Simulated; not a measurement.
According to the unnamed program at the r²SCAN level (PAW), ScRu in the CsCl type structure (Pm-3m) relaxes to a = 3.193 Å. Against the elements it lies at -0.58 eV/atom, with no fitted shifts.

Electronic character: metallic (no gap).

Measured, for comparison: ΔH_f (eV/atom) -0.46 [room temperature; 298 K; as given in Amanda Wang, Ryan Kingsbury, Matthew McDermott et al., Scientific Reports (2021), doi:10.1038/s41598-021-94550-5] against -0.58. The calculation is for a static lattice.

The workflow started from a Materials Project entry (that database holds measured and hypothetical structures alike); the Crystallography Open Database files this formula in space group No. 221, but the cells were not matched. Whether it is the stable phase at ambient conditions was not checked. The cell was relaxed with r²SCAN under the symmetry of its start; whether a distortion lowers the energy is not shown. No spin polarisation was allowed. The references are the lowest solids computed at this level, not always the standard phases. Spin–orbit coupling is left out wherever it is not named.

Potentials: the later of the program's two PAW sets.
